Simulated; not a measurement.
**BH₃Cl (doublet): trial inputs and their diagnosis at distance Cl1–H2 along a hydrogen transfer = 1.593 Å**

2 inputs are run for BH₃Cl (doublet) as typed; the log has to tell whether the result can be used and what must change.

The runs use an electronic-structure code, Gaussian basis; the settings change from run to run.

15 further runs of the same task are left out: 9 for a known fault of the program, 4 that didn't finish, 2 set aside as unsound or not needed.

**1. The system**

The geometry derives from fragments relaxed apart (PBE0/def2-TZVP) and kept rigid, so it is no stationary point. A hydrogen atom is moved between rigid fragments.

5 atoms, charge 0, spin multiplicity 2.

Atoms are counted from 1 here; the program's logs count them from 0.

Bond lengths: Cl1–H2 1.593 Å, H2–B3 1.170 Å, B3–H4 1.191 Å, B3–H5 1.191 Å. Angles: Cl1–H2–B3 180.0°, H2–B3–H4 115.3°, H2–B3–H5 115.3°, H4–B3–H5 129.4°.

**2. Attempt 1**

Input file in.yaml:

```yaml
crystal:
  periodic: [false, false, false]
  atoms:
    - {symbol: Cl, position_ang: [-0.772453, 0.000000, 0.000000]}
    - {symbol: H, position_ang: [0.820547, 0.000000, 0.000000]}
    - {symbol: B, position_ang: [1.990547, 0.000000, 0.000000]}
    - {symbol: H, position_ang: [2.499620, 0.000000, 1.077008]}
    - {symbol: H, position_ang: [2.499620, 0.000000, -1.077008]}
basis:
  gaussian: {orbitals: cc-pVDZ}
magnetization: {spin_polarized: false, initial_magnetization: 1}
correlation: {method: sc_nevpt2, electrons: outside_noble_gas, active_space: {window: {electrons: 1, orbitals: 7}}}
accuracy: high
output: {forces: true}
```

On the command line:

```
$ dft run in.yaml --threads 1 --pin off --events-out ev --progress --plain --max-ram 2393MiB
```

What it wrote:

```text
Functional definition: HF
  name "HF"
  cite "Fock, Z. Phys. 61, 126 (1930) doi:10.1007/BF01340294"
  parent pbe
  exchange = exact_x
  correlation = 0
1003 factors; integrals over basis functions are off by at most 4.0e-9 eV
mean field evaluation 1: about -13218.4869 eV, gradient 1.4e1 eV
mean field evaluation 2: about -13218.5076 eV, gradient 1.4e1 eV
mean field evaluation 4: about -13219.8474 eV, gradient 1.8e0 eV
mean field evaluation 8: about -13219.9273 eV, gradient 5.1e-1 eV
mean field evaluation 16: about -13219.9327 eV, gradient 1.7e-7 eV
mean field -13219.93271120 eV, -485.8235663444 hartree, gradient 1.7e-8 eV, S^2 0.750000; 0 other end points of the search recorded, 0 dependent functions left out
reference -13219.93271120 eV, -485.8235663444 hartree; 13, 12 occupied and 34, 35 virtual orbitals, 1003 factors
state -13219.93271120 eV, -485.8235663444 hartree
state -13219.93271120 eV, -485.8235663444 hartree; corrected -13226.07876583 eV, -486.0494296861 hartree
WARN: 6 active orbitals are nearly empty or full. The corrections depend on them more than the energy does, and are more stable in an active space without them
the calculation of the forces begins
Error: an active orbital is full or empty, and SC-NEVPT2 has no forces then: leave it out of the active space
```

Wall time 2.3 s (1 thread of Arm Neoverse V1, shared host).

**Diagnosis.** The run stopped with an error. It says: «an active orbital is full or empty, and SC-NEVPT2 has no forces then: leave it out of the active space». Cure: drop the forces, or choose an active space whose orbitals are all partly filled.

**3. Attempt 2**

Input file in.yaml:

```yaml
crystal:
  periodic: [false, false, false]
  atoms:
    - {symbol: Cl, position_ang: [-0.772453, 0.000000, 0.000000]}
    - {symbol: H, position_ang: [0.820547, 0.000000, 0.000000]}
    - {symbol: B, position_ang: [1.990547, 0.000000, 0.000000]}
    - {symbol: H, position_ang: [2.499620, 0.000000, 1.077008]}
    - {symbol: H, position_ang: [2.499620, 0.000000, -1.077008]}
basis:
  gaussian: {orbitals: STO-3G, point_charges: [{charge: 0.50, position_ang: [6.553, 0.734, 0.193]}]}
magnetization: {spin_polarized: false, initial_magnetization: 1}
correlation: {method: fic_mrcisd_q, electrons: valence, active_space: {window: {electrons: 3, orbitals: 3}, states: [{multiplicity: 2, weights: [1, 1, 1, 1, 1, 1, 1, 1, 1, 1, 1, 1, 1, 1, 1, 1, 1, 1, 1, 1, 1, 1, 1, 1, 1, 1, 1, 1, 1, 1]}]}}
```

Same command.

What it wrote:

```text
Functional definition: HF
  name "HF"
  cite "Fock, Z. Phys. 61, 126 (1930) doi:10.1007/BF01340294"
  parent pbe
  exchange = exact_x
  correlation = 0
267 factors; integrals over basis functions are off by at most 3.7e-8 eV
mean field evaluation 1: about -13073.9838 eV, gradient 1.5e1 eV
mean field evaluation 2: about -13074.0146 eV, gradient 1.5e1 eV
mean field evaluation 4: about -13076.9061 eV, gradient 2.0e0 eV
mean field evaluation 8: about -13076.9683 eV, gradient 2.6e-2 eV
mean field evaluation 16: about -13076.1649 eV, gradient 2.9e0 eV
mean field evaluation 32: about -13076.9386 eV, gradient 1.5e-2 eV
mean field -13076.96825861 eV, -480.5697196165 hartree, gradient 2.7e-6 eV, S^2 0.750000; 4 other end points of the search recorded, 0 dependent functions left out
reference -13076.96825861 eV, -480.5697196165 hartree; 13, 12 occupied and 4, 5 virtual orbitals, 267 factors
Error: 30 states are sought, and the space of determinants holds 8 states of this symmetry and spin
```

Wall time 0.15 s (1 thread of Arm Neoverse V1, shared host).

Diagnosis: The run stopped with an error. The list of states asked for (weights, spin or count) can't be met. To mend it, mend what the message names.

**4. Summary**

```
attempt                 level                ended                                                                                                   cause    time
      1   NEVPT2(1,7)/cc-pVDZ  stopped by an error  an active orbital is full or empty, and SC-NEVPT2 has no forces then: leave it out of the active space   2.3 s
      2  MRCISD+Q(3,3)/STO-3G  stopped by an error                                      the list of states asked for (weights, spin or count) can't be met  0.15 s
```

2 stopped by an error.
